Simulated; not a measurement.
In DFT-r²SCAN with PAW potentials, SnSe₂ in the CdI2 type structure (P-3m1) relaxes to a = 3.841 Å, c = 6.527 Å. Sn has 6 nearest neighbours from 2.72 Å (octahedral); Se has 3 nearest neighbours from 2.72 Å (trigonal pyramidal). Its formation energy from the elements is -0.43 eV/atom, with no fitted shifts.

The Kohn–Sham gap is 0.99 eV (indirect).

Measured, for comparison: gap (eV) 0.98 [indirect; temperature not stated; as given in Joseph M. Gonzalez, Ivan I. Oleynik, Physical review. B. (2016), arXiv:1609.04381] against 0.99 (no spin–orbit coupling); c (Å) 6.140 [temperature not stated; as given in Joseph M. Gonzalez, Ivan I. Oleynik, Physical review. B. (2016), arXiv:1609.04381] against 6.527; ΔH_f (eV/atom) -0.43 [room temperature; 298 K; as given in Yubo Zhang, Daniil A. Kitchaev, Julia Yang et al., npj Computational Materials (2018), doi:10.1038/s41524-018-0065-z] against -0.43. The calculation is for a static lattice.

Symmetry was held in the r²SCAN relaxation. A crystal of weakly bound layers computed without a dispersion correction: the cell and the soft elastic constants depend strongly on that. The references are the lowest solids computed at this level, not always the standard phases. Scalar-relativistic: spin–orbit coupling is off unless named, which matters more the heavier the elements.

Potentials: the later of the program's two PAW sets.
